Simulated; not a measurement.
Results of PBE0-D3(BJ) (plane waves, PAW) for rock-salt CsF.

Numerical settings: plane-wave cutoff 460 eV, 8×8×8 k mesh, Fermi–Dirac smearing 0.01 eV, scalar-relativistic PAW data made under PBE.

Properties against volume:

```tsv
V (Å³/atom)	P (GPa)	direct gap at Γ (eV)	smallest gap on the k mesh (eV)
25.381	1.50	8.807	8.189
26.049	0.69	8.663	8.164
26.544	0.17	8.560	8.094
27.385	-0.59	8.394	7.980
28.053	-1.10	8.269	7.893
```

The fundamental gap (8.07 eV at the equilibrium volume, on the SCF mesh) lies elsewhere than Γ–Γ.

Measured, for comparison: band gap 9.9 eV (temperature not stated, no zero-point or thermal correction, our sources range from 9.90 to 10.00; as tabulated in Aguado et al. (1998), arXiv:cond-mat/9809176).

Spin–orbit coupling is not included.
